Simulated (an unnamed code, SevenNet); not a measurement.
How well does each level of theory give the c axis length of graphite?

Reference value: 6.67 Å (measured, low temperature, no zero-point or thermal correction; as tabulated in Berland et al. (2010), arXiv:1007.3305).

```json
[
 {"level (code)": "SevenNet-0 (SevenNet)", "value (Å)": "(withheld)"},
 {"level (code)": "LDA (unnamed code)", "value (Å)": "6.653"},
 {"level (code)": "PBE (unnamed code)", "value (Å)": "8.718"},
 {"level (code)": "r²SCAN-D4 (unnamed code)", "value (Å)": "6.750"}
]
```

Problem. Fill in the missing entries.

Solution. 
- SevenNet-0 (SevenNet), value (Å): 8.566

Differences against the reference: SevenNet-0 +28 %, LDA -0.25 %, PBE +31 %, r²SCAN-D4 +1.20 %.

Of these levels LDA (-0.25 %) comes nearest. PBE (+31 %) lies farthest from it. Within 4 %: LDA, r²SCAN-D4. PBE lacks the dispersion that holds the layers together, so it barely binds them and puts them far too far apart. SevenNet-0, trained on PBE data, shares this miss.

The measured value isn't corrected to a static lattice, so vibrations enter the comparison. A static lattice is as a rule a little smaller than the measured one.  SevenNet-0: the cell moved over 20 % in volume from its start. LDA, PBE: the cell comes from a level without a dispersion term, which matters for the spacing of layers, chains or molecules. Cutoffs and k meshes differ between the levels. The unnamed code's density-functional and Hartree–Fock values are scalar-relativistic unless marked +SOC, with PAW data made under PBE.

Machine-learned potentials (SevenNet-0) are trained on DFT data, which may include these solids.

Differences are worked out from the printed values.

The unnamed code is an electronic-structure program.
